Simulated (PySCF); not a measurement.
# C₂F₃N: core binding energies at several levels of theory, part 2 of 4

PySCF 2.14.0. Atoms count from 0. The steps go on from the part before.

### Step 6. Core-electron binding energies: PBE0, X2C

Job settings and geometry (Å):

```
{"job": {"kind": "xps", "xc": "PBE0"}, "charge": 0, "multiplicity": 1}
C      2.127294     0.277779    -0.011789
N      0.960673     0.122273    -0.010980
C     -0.430512    -0.062701    -0.006401
F     -1.021245     0.943495    -0.624832
F     -0.874499    -0.121745     1.235984
F     -0.737856    -1.187624    -0.626795
```

Method: delta-SCF UKS PBE0, pcX-2 on the ionised atom, pcseg-1 elsewhere, spin-free X2C.

Standard output:

```text
ground state, core basis on atom 0 (C), 115 functions
  cycle   1  E = -430.10860373  |g| = 8.69e-01
  cycle   2  E = -429.95074948  |g| = 1.33e+00
  cycle   3  E = -430.24064825  |g| = 1.69e-01
  cycle   4  E = -430.24545129  |g| = 6.89e-02
  cycle   5  E = -430.24641811  |g| = 1.44e-02
  cycle   6  E = -430.24645538  |g| = 1.76e-03
  cycle   7  E = -430.24645715  |g| = 3.73e-04
  E(ground) = -430.24615327 Eh
hole in C 1s of atom 0
  cycle   1  E = -418.92740980  |g| = 1.46e+00
  cycle   2  E = -417.37114071  |g| = 2.19e+00
  cycle   3  E = -419.18727509  |g| = 7.63e-01
  cycle   4  E = -419.39956767  |g| = 3.27e-01
  cycle   5  E = -419.43518236  |g| = 1.38e-01
  cycle   6  E = -419.44144246  |g| = 4.30e-02
  cycle   7  E = -419.44229242  |g| = 1.45e-02
  cycle   8  E = -419.44257484  |g| = 7.74e-03
  cycle   9  E = -419.44285620  |g| = 3.79e-03
  cycle  10  E = -419.44293776  |g| = 4.82e-04
  cycle  11  E = -419.44293822  |g| = 1.64e-04
  E(ion) = -419.44263864 Eh   <S^2> = 0.8335   hole on atom = 1.000   binding energy = 293.979 eV
ground state, core basis on atom 1 (N), 115 functions
  cycle   1  E = -430.25806943  |g| = 7.62e-02
  cycle   2  E = -430.25754446  |g| = 5.79e-02
  cycle   3  E = -430.25769639  |g| = 5.09e-02
  cycle   4  E = -430.25823451  |g| = 7.29e-04
  cycle   5  E = -430.25823513  |g| = 5.87e-05
  E(ground) = -430.25793743 Eh
hole in N 1s of atom 1
  cycle   1  E = -414.61314429  |g| = 1.87e+00
  cycle   2  E = -414.11069967  |g| = 2.00e+00
  cycle   3  E = -415.18545716  |g| = 5.33e-01
  cycle   4  E = -415.26865838  |g| = 2.08e-01
  cycle   5  E = -415.28426579  |g| = 4.68e-02
  cycle   6  E = -415.28497658  |g| = 1.16e-02
  cycle   7  E = -415.28504140  |g| = 3.42e-03
  cycle   8  E = -415.28505074  |g| = 1.20e-03
  cycle   9  E = -415.28505309  |g| = 3.19e-04
  E(ion) = -415.28476944 Eh   <S^2> = 0.7658   hole on atom = 1.000   binding energy = 407.441 eV
ground state, core basis on atom 2 (C), 115 functions
  cycle   1  E = -430.25779799  |g| = 7.58e-02
  cycle   2  E = -430.25747030  |g| = 6.53e-02
  cycle   3  E = -430.25809761  |g| = 2.78e-02
  cycle   4  E = -430.25821101  |g| = 1.49e-02
  cycle   5  E = -430.25825685  |g| = 1.65e-03
  cycle   6  E = -430.25825785  |g| = 1.07e-04
  E(ground) = -430.25793678 Eh
hole in C 1s of atom 2
  cycle   1  E = -418.69955815  |g| = 1.51e+00
  cycle   2  E = -416.67789473  |g| = 2.69e+00
  cycle   3  E = -418.98605601  |g| = 7.11e-01
  cycle   4  E = -419.12174464  |g| = 4.56e-01
  cycle   5  E = -419.20747423  |g| = 9.17e-02
  cycle   6  E = -419.21083534  |g| = 1.45e-02
  cycle   7  E = -419.21093464  |g| = 6.62e-03
  cycle   8  E = -419.21095508  |g| = 2.21e-03
  cycle   9  E = -419.21095843  |g| = 6.77e-04
  cycle  10  E = -419.21095934  |g| = 1.97e-04
  E(ion) = -419.21067926 Eh   <S^2> = 0.7653   hole on atom = 1.000   binding energy = 300.611 eV
ground state, core basis on atom 3 (F), 115 functions
  cycle   1  E = -430.29513369  |g| = 1.12e-01
  cycle   2  E = -430.29494118  |g| = 5.33e-02
  cycle   3  E = -430.29499587  |g| = 4.88e-02
  cycle   4  E = -430.29533305  |g| = 7.17e-03
  cycle   5  E = -430.29534332  |g| = 1.05e-03
  cycle   6  E = -430.29534278  |g| = 2.18e-04
  E(ground) = -430.29499131 Eh
hole in F 1s of atom 3
  cycle   1  E = -403.89055076  |g| = 2.59e+00
  cycle   2  E = -403.87780062  |g| = 2.07e+00
  cycle   3  E = -404.70835830  |g| = 4.45e-01
  cycle   4  E = -404.73039223  |g| = 3.51e-01
  cycle   5  E = -404.77506789  |g| = 5.35e-02
  cycle   6  E = -404.77604931  |g| = 2.20e-02
  cycle   7  E = -404.77622658  |g| = 4.66e-03
  cycle   8  E = -404.77623696  |g| = 1.18e-03
  cycle   9  E = -404.77623800  |g| = 2.83e-04
  E(ion) = -404.77585546 Eh   <S^2> = 0.7554   hole on atom = 1.000   binding energy = 694.411 eV
```

Run time: 12 s. Hardware: 1 thread of Intel Xeon Platinum 8488C, shared host; peak memory 0.43 GiB.

Binding energies by hole, beside the orbital energy of the ground state; the difference holds orbital relaxation and, for a density functional, its self-interaction error:

| hole | stands for | environment | ΔSCF (eV) | −ε (eV) | ⟨S²⟩ | measured (eV) |
| --- | --- | --- | --- | --- | --- | --- |
| C1s on C0 | C0 | isocyanide carbon | 293.98 | 281.0 | 0.834 | 294.28 |
| N1s on N1 | N1 | isocyanide nitrogen | 407.44 | 393.8 | 0.766 | 407.97 |
| C1s on C2 | C2 | CF3 carbon | 300.61 | 287.6 | 0.765 | 301.35 |
| F1s on F3 | F3, F4, F5 | fluorine of a CF3 group | 694.41 | 676.7 | 0.755 | 695.53 |

Measured: gas; Beach, A photoelectron spectroscopic study of bonding in inorganic and organometallic compounds, PhD thesis, LBL 1985.

Each hole run stands for the others of its class of like atoms.

### Step 7. X-ray photoelectron lines: PBE, X2C

Same as in step 6 but for these lines:

```diff
@@ -1,2 +1,2 @@
-{"job": {"kind": "xps", "xc": "PBE0"}, "charge": 0, "multiplicity": 1}
+{"job": {"kind": "xps", "xc": "PBE"}, "charge": 0, "multiplicity": 1}
 C      2.127294     0.277779    -0.011789
```

Level: delta-SCF UKS PBE, pcX-2 on the ionised atom, pcseg-1 elsewhere, spin-free X2C.

Standard output:

```text
ground state, core basis on atom 0 (C), 115 functions
  cycle   1  E = -430.12837725  |g| = 8.54e-01
  cycle   2  E = -429.72205810  |g| = 1.78e+00
  cycle   3  E = -430.24247951  |g| = 2.86e-01
  cycle   4  E = -430.25675772  |g| = 1.07e-01
  cycle   5  E = -430.25919903  |g| = 2.90e-02
  cycle   6  E = -430.25938692  |g| = 2.77e-03
  cycle   7  E = -430.25938814  |g| = 4.72e-04
  E(ground) = -430.25900203 Eh
hole in C 1s of atom 0
  cycle   1  E = -418.96388213  |g| = 1.48e+00
  cycle   2  E = -413.18034627  |g| = 3.25e+00
  cycle   3  E = -419.01588194  |g| = 1.13e+00
  cycle   4  E = -419.10999846  |g| = 9.11e-01
  cycle   5  E = -419.38953035  |g| = 4.92e-01
  cycle   6  E = -419.47792849  |g| = 1.15e-01
  cycle   7  E = -419.48252886  |g| = 6.66e-02
  cycle   8  E = -419.48402249  |g| = 2.72e-02
  cycle   9  E = -419.48427372  |g| = 1.03e-02
  cycle  10  E = -419.48432189  |g| = 1.83e-03
  cycle  11  E = -419.48432953  |g| = 8.32e-04
  cycle  12  E = -419.48432983  |g| = 5.47e-04
  cycle  13  E = -419.48433072  |g| = 2.51e-04
  E(ion) = -419.48395706 Eh   <S^2> = 0.7970   hole on atom = 1.000   binding energy = 293.204 eV
ground state, core basis on atom 1 (N), 115 functions
  cycle   1  E = -430.27046743  |g| = 9.53e-02
  cycle   2  E = -430.26842095  |g| = 1.05e-01
  cycle   3  E = -430.26881135  |g| = 9.42e-02
  cycle   4  E = -430.27071813  |g| = 4.34e-03
  cycle   5  E = -430.27072310  |g| = 1.02e-03
  cycle   6  E = -430.27072513  |g| = 2.94e-04
  E(ground) = -430.27034535 Eh
hole in N 1s of atom 1
  cycle   1  E = -414.64126523  |g| = 1.89e+00
  cycle   2  E = -413.46236853  |g| = 2.46e+00
  cycle   3  E = -415.06017502  |g| = 8.46e-01
  cycle   4  E = -415.26382131  |g| = 3.48e-01
  cycle   5  E = -415.31030629  |g| = 8.33e-02
  cycle   6  E = -415.31235794  |g| = 3.09e-02
  cycle   7  E = -415.31276653  |g| = 8.39e-03
  cycle   8  E = -415.31279153  |g| = 1.20e-03
  cycle   9  E = -415.31279190  |g| = 2.61e-04
  E(ion) = -415.31243596 Eh   <S^2> = 0.7623   hole on atom = 1.000   binding energy = 407.025 eV
ground state, core basis on atom 2 (C), 115 functions
  cycle   1  E = -430.26915524  |g| = 9.10e-02
  cycle   2  E = -430.26770884  |g| = 1.04e-01
  cycle   3  E = -430.26903234  |g| = 5.72e-02
  cycle   4  E = -430.26945746  |g| = 3.67e-02
  cycle   5  E = -430.26974061  |g| = 4.19e-03
  cycle   6  E = -430.26974075  |g| = 4.25e-04
  E(ground) = -430.26931763 Eh
hole in C 1s of atom 2
  cycle   1  E = -418.74030009  |g| = 1.52e+00
  cycle   2  E = -414.35693887  |g| = 3.40e+00
  cycle   3  E = -418.64704462  |g| = 1.14e+00
  cycle   4  E = -419.05234789  |g| = 6.85e-01
  cycle   5  E = -419.23131676  |g| = 2.41e-01
  cycle   6  E = -419.25254553  |g| = 8.84e-02
  cycle   7  E = -419.25610995  |g| = 2.29e-02
  cycle   8  E = -419.25626629  |g| = 2.77e-03
  cycle   9  E = -419.25626950  |g| = 6.90e-04
  cycle  10  E = -419.25626974  |g| = 4.83e-04
  E(ion) = -419.25589682 Eh   <S^2> = 0.7622   hole on atom = 1.000   binding energy = 299.690 eV
ground state, core basis on atom 3 (F), 115 functions
  cycle   1  E = -430.30670955  |g| = 1.40e-01
  cycle   2  E = -430.30590463  |g| = 8.78e-02
  cycle   3  E = -430.30572421  |g| = 9.32e-02
  cycle   4  E = -430.30692177  |g| = 1.97e-02
  cycle   5  E = -430.30700777  |g| = 2.32e-03
  cycle   6  E = -430.30700734  |g| = 9.79e-04
  cycle   7  E = -430.30700770  |g| = 1.13e-04
  E(ground) = -430.30656300 Eh
hole in F 1s of atom 3
  cycle   1  E = -403.91219495  |g| = 2.61e+00
  cycle   2  E = -401.53282141  |g| = 2.91e+00
  cycle   3  E = -402.84034604  |g| = 1.97e+00
  cycle   4  E = -404.55736391  |g| = 8.03e-01
  cycle   5  E = -404.74263326  |g| = 3.80e-01
  cycle   6  E = -404.79940570  |g| = 8.92e-02
  cycle   7  E = -404.80210797  |g| = 3.01e-02
  cycle   8  E = -404.80237318  |g| = 1.22e-02
  cycle   9  E = -404.80242763  |g| = 1.18e-03
  cycle  10  E = -404.80242875  |g| = 3.88e-04
  E(ion) = -404.80194465 Eh   <S^2> = 0.7544   hole on atom = 1.000   binding energy = 694.016 eV
```

It took 6.5 s on 1 thread of Intel Xeon Platinum 8488C, shared host; peak memory 0.43 GiB.

The holes in one table. −ε is the ground-state orbital energy:

| hole | stands for | environment | ΔSCF (eV) | −ε (eV) | ⟨S²⟩ | measured (eV) |
| --- | --- | --- | --- | --- | --- | --- |
| C1s on C0 | C0 | isocyanide carbon | 293.20 | 271.5 | 0.797 | 294.28 |
| N1s on N1 | N1 | isocyanide nitrogen | 407.03 | 382.9 | 0.762 | 407.97 |
| C1s on C2 | C2 | CF3 carbon | 299.69 | 277.9 | 0.762 | 301.35 |
| F1s on F3 | F3, F4, F5 | fluorine of a CF3 group | 694.02 | 662.6 | 0.754 | 695.53 |

Measured: gas; Beach, A photoelectron spectroscopic study of bonding in inorganic and organometallic compounds, PhD thesis, LBL 1985.

Each hole run stands for the others of its class of like atoms.

### Step 8. Core-electron binding energies: TPSS, X2C

Same as in step 7 but for these lines:

```diff
@@ -1,2 +1,2 @@
-{"job": {"kind": "xps", "xc": "PBE"}, "charge": 0, "multiplicity": 1}
+{"job": {"kind": "xps", "xc": "TPSS"}, "charge": 0, "multiplicity": 1}
 C      2.127294     0.277779    -0.011789
```

With the program's defaults for keys left out, this is: delta-SCF UKS TPSS, pcX-2 on the ionised atom, pcseg-1 elsewhere, spin-free X2C.

Standard output:

```text
ground state, core basis on atom 0 (C), 115 functions
  cycle   1  E = -430.58680572  |g| = 8.79e-01
  cycle   2  E = -430.22176612  |g| = 1.72e+00
  cycle   3  E = -430.70808131  |g| = 2.72e-01
  cycle   4  E = -430.72100372  |g| = 1.06e-01
  cycle   5  E = -430.72342131  |g| = 2.62e-02
  cycle   6  E = -430.72357790  |g| = 2.33e-03
  cycle   7  E = -430.72357958  |g| = 4.49e-04
  E(ground) = -430.72310758 Eh
hole in C 1s of atom 0
  cycle   1  E = -419.39477214  |g| = 1.48e+00
  cycle   2  E = -413.85680801  |g| = 3.20e+00
  cycle   3  E = -419.49103050  |g| = 1.07e+00
  cycle   4  E = -419.57680418  |g| = 8.70e-01
  cycle   5  E = -419.82845654  |g| = 4.78e-01
  cycle   6  E = -419.91331471  |g| = 1.04e-01
  cycle   7  E = -419.91702201  |g| = 5.99e-02
  cycle   8  E = -419.91827861  |g| = 2.36e-02
  cycle   9  E = -419.91848937  |g| = 9.16e-03
  cycle  10  E = -419.91853781  |g| = 2.27e-03
  cycle  11  E = -419.91855735  |g| = 1.09e-03
  cycle  12  E = -419.91855886  |g| = 4.33e-04
  E(ion) = -419.91810015 Eh   <S^2> = 0.8030   hole on atom = 1.000   binding energy = 294.019 eV
ground state, core basis on atom 1 (N), 115 functions
  cycle   1  E = -430.73485080  |g| = 5.49e-01
  cycle   2  E = -430.73289168  |g| = 1.04e-01
  cycle   3  E = -430.71802034  |g| = 2.82e-01
  cycle   4  E = -430.73513085  |g| = 2.75e-03
  cycle   5  E = -430.73513139  |g| = 1.13e-03
  cycle   6  E = -430.73513200  |g| = 3.28e-04
  E(ground) = -430.73469463 Eh
hole in N 1s of atom 1
  cycle   1  E = -415.07665299  |g| = 1.89e+00
  cycle   2  E = -414.03992992  |g| = 2.38e+00
  cycle   3  E = -415.52904685  |g| = 7.91e-01
  cycle   4  E = -415.70580071  |g| = 3.34e-01
  cycle   5  E = -415.74855186  |g| = 7.83e-02
  cycle   6  E = -415.75036247  |g| = 2.83e-02
  cycle   7  E = -415.75071011  |g| = 7.10e-03
  cycle   8  E = -415.75072984  |g| = 1.06e-03
  cycle   9  E = -415.75073038  |g| = 3.58e-04
  E(ion) = -415.75028523 Eh   <S^2> = 0.7638   hole on atom = 1.000   binding energy = 407.747 eV
ground state, core basis on atom 2 (C), 115 functions
  cycle   1  E = -430.73357352  |g| = 4.36e-01
  cycle   2  E = -430.73239338  |g| = 9.85e-02
  cycle   3  E = -430.72692168  |g| = 1.89e-01
  cycle   4  E = -430.73364758  |g| = 4.96e-02
  cycle   5  E = -430.73418545  |g| = 4.18e-03
  cycle   6  E = -430.73418965  |g| = 4.95e-04
  E(ground) = -430.73379330 Eh
hole in C 1s of atom 2
  cycle   1  E = -419.16491285  |g| = 1.52e+00
  cycle   2  E = -415.03006613  |g| = 3.37e+00
  cycle   3  E = -419.16462091  |g| = 1.05e+00
  cycle   4  E = -419.48553059  |g| = 6.73e-01
  cycle   5  E = -419.66846626  |g| = 2.11e-01
  cycle   6  E = -419.68505905  |g| = 7.45e-02
  cycle   7  E = -419.68760068  |g| = 2.12e-02
  cycle   8  E = -419.68773523  |g| = 2.62e-03
  cycle   9  E = -419.68773813  |g| = 5.68e-04
  cycle  10  E = -419.68773785  |g| = 5.27e-04
  cycle  11  E = -419.68773870  |g| = 2.96e-04
  E(ion) = -419.68737612 Eh   <S^2> = 0.7635   hole on atom = 1.000   binding energy = 300.588 eV
ground state, core basis on atom 3 (F), 115 functions
  cycle   1  E = -430.77047010  |g| = 8.64e-01
  cycle   2  E = -430.76972135  |g| = 8.86e-02
  cycle   3  E = -430.76659375  |g| = 1.70e-01
  cycle   4  E = -430.77073870  |g| = 1.79e-02
  cycle   5  E = -430.77080885  |g| = 2.30e-03
  cycle   6  E = -430.77081067  |g| = 9.56e-04
  cycle   7  E = -430.77080999  |g| = 1.22e-04
  E(ground) = -430.77024031 Eh
hole in F 1s of atom 3
  cycle   1  E = -404.34052473  |g| = 2.61e+00
  cycle   2  E = -402.24268124  |g| = 2.86e+00
  cycle   3  E = -403.57194203  |g| = 1.83e+00
  cycle   4  E = -404.99591931  |g| = 7.74e-01
  cycle   5  E = -405.18106237  |g| = 3.38e-01
  cycle   6  E = -405.22644474  |g| = 8.24e-02
  cycle   7  E = -405.22877069  |g| = 2.54e-02
  cycle   8  E = -405.22897239  |g| = 9.37e-03
  cycle   9  E = -405.22900652  |g| = 8.06e-04
  cycle  10  E = -405.22900513  |g| = 2.98e-04
  E(ion) = -405.22838440 Eh   <S^2> = 0.7547   hole on atom = 1.000   binding energy = 695.029 eV
```

Run time: 9.9 s. Hardware: 1 thread of Intel Xeon Platinum 8488C, shared host; peak memory 0.43 GiB.

The holes in one table. −ε is the ground-state orbital energy:

| hole | stands for | environment | ΔSCF (eV) | −ε (eV) | ⟨S²⟩ | measured (eV) |
| --- | --- | --- | --- | --- | --- | --- |
| C1s on C0 | C0 | isocyanide carbon | 294.02 | 274.2 | 0.803 | 294.28 |
| N1s on N1 | N1 | isocyanide nitrogen | 407.75 | 385.9 | 0.764 | 407.97 |
| C1s on C2 | C2 | CF3 carbon | 300.59 | 280.8 | 0.764 | 301.35 |
| F1s on F3 | F3, F4, F5 | fluorine of a CF3 group | 695.03 | 666.7 | 0.755 | 695.53 |

Measured: gas; Beach, A photoelectron spectroscopic study of bonding in inorganic and organometallic compounds, PhD thesis, LBL 1985.

Each hole run stands for the others of its class of like atoms.

### Step 9. Core holes by ΔSCF: HF, X2C

Same as in step 8 but for these lines:

```diff
@@ -1,2 +1,2 @@
-{"job": {"kind": "xps", "xc": "TPSS"}, "charge": 0, "multiplicity": 1}
+{"job": {"kind": "xps", "xc": "HF"}, "charge": 0, "multiplicity": 1}
 C      2.127294     0.277779    -0.011789
```

Method: delta-SCF UKS HF, pcX-2 on the ionised atom, pcseg-1 elsewhere, spin-free X2C.

Standard output:

```text
ground state, core basis on atom 0 (C), 115 functions
  cycle   1  E = -428.48495494  |g| = 9.53e-01
  cycle   2  E = -428.61637622  |g| = 5.72e-01
  cycle   3  E = -428.67092824  |g| = 8.94e-02
  cycle   4  E = -428.67284389  |g| = 3.37e-02
  cycle   5  E = -428.67317050  |g| = 9.67e-03
  cycle   6  E = -428.67319734  |g| = 2.39e-03
  cycle   7  E = -428.67319983  |g| = 5.71e-04
  cycle   8  E = -428.67319994  |g| = 1.57e-04
  E(ground) = -428.67319994 Eh
hole in C 1s of atom 0
  cycle   1  E = -417.32132714  |g| = 1.44e+00
  cycle   2  E = -417.45922017  |g| = 1.02e+00
  cycle   3  E = -417.77374063  |g| = 3.63e-01
  cycle   4  E = -417.82323920  |g| = 5.69e-02
  cycle   5  E = -417.82578132  |g| = 3.14e-02
  cycle   6  E = -417.82743027  |g| = 3.02e-02
  cycle   7  E = -417.82888716  |g| = 3.07e-02
  cycle   8  E = -417.81868103  |g| = 2.43e-02
  cycle   9  E = -417.80779510  |g| = 3.70e-02
  cycle  10  E = -417.81038416  |g| = 3.77e-02
[... 30 cycles left out ...]
  cycle  41  E = -417.80914491  |g| = 1.87e-02
  cycle  42  E = -417.79818583  |g| = 4.14e-02
  cycle  43  E = -417.80318525  |g| = 2.94e-02
  cycle  44  E = -417.80271360  |g| = 3.05e-02
  cycle  45  E = -417.80297309  |g| = 2.99e-02
  cycle  46  E = -417.80269215  |g| = 3.05e-02
  cycle  47  E = -417.78998764  |g| = 6.03e-02
  cycle  48  E = -417.80705852  |g| = 2.12e-02
  cycle  49  E = -417.81951383  |g| = 3.35e-02
  cycle  50  E = -417.81033546  |g| = 1.90e-02
hole again with damping 0.5
  cycle   1  E = -417.32132714  |g| = 1.44e+00
  cycle   2  E = -417.45922017  |g| = 1.02e+00
  cycle   3  E = -417.81226902  |g| = 1.70e-01
  cycle   4  E = -417.82282233  |g| = 5.14e-02
  cycle   5  E = -417.82423005  |g| = 3.64e-02
  cycle   6  E = -417.82631028  |g| = 3.01e-02
  cycle   7  E = -417.82836291  |g| = 3.05e-02
  cycle   8  E = -417.82802556  |g| = 3.04e-02
  cycle   9  E = -417.81121565  |g| = 3.23e-02
  cycle  10  E = -417.80929592  |g| = 2.84e-02
[... 60 cycles left out ...]
  cycle  71  E = -417.81270145  |g| = 2.35e-02
  cycle  72  E = -417.81163348  |g| = 2.29e-02
  cycle  73  E = -417.81148507  |g| = 2.30e-02
  cycle  74  E = -417.81273273  |g| = 2.44e-02
  cycle  75  E = -417.81201300  |g| = 2.41e-02
  cycle  76  E = -417.80294413  |g| = 3.73e-02
  cycle  77  E = -417.80972543  |g| = 2.24e-02
  cycle  78  E = -417.80573591  |g| = 2.46e-02
  cycle  79  E = -417.80795191  |g| = 2.08e-02
  cycle  80  E = -417.80731844  |g| = 2.18e-02
hole again, all orbitals by overlap
  cycle   1  E = -417.32132714  |g| = 1.44e+00
  cycle   2  E = -417.45922017  |g| = 1.02e+00
  cycle   3  E = -417.81226902  |g| = 1.70e-01
  cycle   4  E = -417.82282233  |g| = 5.14e-02
  cycle   5  E = -417.82423005  |g| = 3.64e-02
  cycle   6  E = -417.82631028  |g| = 3.01e-02
  cycle   7  E = -417.82836291  |g| = 3.05e-02
  cycle   8  E = -417.82802556  |g| = 3.04e-02
  cycle   9  E = -417.81121565  |g| = 3.23e-02
  cycle  10  E = -417.80929592  |g| = 2.84e-02
[... 60 cycles left out ...]
  cycle  71  E = -417.81270145  |g| = 2.35e-02
  cycle  72  E = -417.81163348  |g| = 2.29e-02
  cycle  73  E = -417.81148507  |g| = 2.30e-02
  cycle  74  E = -417.81273273  |g| = 2.44e-02
  cycle  75  E = -417.81201300  |g| = 2.41e-02
  cycle  76  E = -417.80294413  |g| = 3.73e-02
  cycle  77  E = -417.80972543  |g| = 2.24e-02
  cycle  78  E = -417.80573591  |g| = 2.46e-02
  cycle  79  E = -417.80795191  |g| = 2.08e-02
  cycle  80  E = -417.80731844  |g| = 2.18e-02
  E(ion) = -417.80731844 Eh   <S^2> = 1.1052   hole on atom = 1.000   binding energy = 295.676 eV
ground state, core basis on atom 1 (N), 115 functions
  cycle   1  E = -428.68638451  |g| = 3.33e-02
  cycle   2  E = -428.68646998  |g| = 1.00e-02
  cycle   3  E = -428.68648387  |g| = 6.40e-03
  cycle   4  E = -428.68649144  |g| = 4.16e-04
  E(ground) = -428.68649144 Eh
hole in N 1s of atom 1
  cycle   1  E = -413.03500814  |g| = 1.85e+00
  cycle   2  E = -413.40244353  |g| = 1.07e+00
  cycle   3  E = -413.70198414  |g| = 1.52e-01
  cycle   4  E = -413.71010139  |g| = 4.17e-02
  cycle   5  E = -413.71100357  |g| = 1.91e-02
  cycle   6  E = -413.71153394  |g| = 1.09e-02
  cycle   7  E = -413.71179804  |g| = 5.12e-03
  cycle   8  E = -413.71187227  |g| = 2.01e-03
  cycle   9  E = -413.71188081  |g| = 4.23e-04
  E(ion) = -413.71188081 Eh   <S^2> = 0.7925   hole on atom = 1.000   binding energy = 407.480 eV
ground state, core basis on atom 2 (C), 115 functions
  cycle   1  E = -428.68777433  |g| = 4.99e-02
  cycle   2  E = -428.68808772  |g| = 1.72e-02
  cycle   3  E = -428.68813418  |g| = 5.90e-03
  cycle   4  E = -428.68814070  |g| = 1.15e-03
  cycle   5  E = -428.68814106  |g| = 5.41e-04
  cycle   6  E = -428.68814114  |g| = 1.24e-04
  E(ground) = -428.68814114 Eh
hole in C 1s of atom 2
  cycle   1  E = -417.07950457  |g| = 1.48e+00
  cycle   2  E = -417.31746673  |g| = 9.40e-01
  cycle   3  E = -417.57070322  |g| = 2.07e-01
  cycle   4  E = -417.58612456  |g| = 4.90e-02
  cycle   5  E = -417.58757293  |g| = 2.42e-02
  cycle   6  E = -417.58833162  |g| = 1.60e-02
  cycle   7  E = -417.58884342  |g| = 1.02e-02
  cycle   8  E = -417.58914834  |g| = 4.21e-03
  cycle   9  E = -417.58919774  |g| = 1.31e-03
  cycle  10  E = -417.58920160  |g| = 8.18e-04
  cycle  11  E = -417.58920399  |g| = 4.63e-04
  E(ion) = -417.58920399 Eh   <S^2> = 0.8078   hole on atom = 1.000   binding energy = 302.017 eV
ground state, core basis on atom 3 (F), 115 functions
  cycle   1  E = -428.72721782  |g| = 4.18e-02
  cycle   2  E = -428.72733265  |g| = 1.06e-02
  cycle   3  E = -428.72734677  |g| = 5.32e-03
  cycle   4  E = -428.72735104  |g| = 7.29e-04
  cycle   5  E = -428.72735123  |g| = 3.78e-04
  E(ground) = -428.72735123 Eh
hole in F 1s of atom 3
  cycle   1  E = -402.32375336  |g| = 2.56e+00
  cycle   2  E = -402.97792587  |g| = 1.15e+00
  cycle   3  E = -403.19561135  |g| = 9.28e-02
  cycle   4  E = -403.19771216  |g| = 2.91e-02
  cycle   5  E = -403.19802586  |g| = 1.24e-02
  cycle   6  E = -403.19812918  |g| = 3.80e-03
  cycle   7  E = -403.19814039  |g| = 1.59e-03
  cycle   8  E = -403.19814214  |g| = 6.12e-04
  cycle   9  E = -403.19814264  |g| = 2.62e-04
  E(ion) = -403.19814264 Eh   <S^2> = 0.7613   hole on atom = 1.000   binding energy = 694.685 eV
```

It took 26 s on 1 thread of Intel Xeon Platinum 8488C, shared host; peak memory 0.43 GiB.

**What went wrong.** The run did not converge. Numbers from the part that failed are no properties of the molecule.

(Continued in part 3 of 4.)
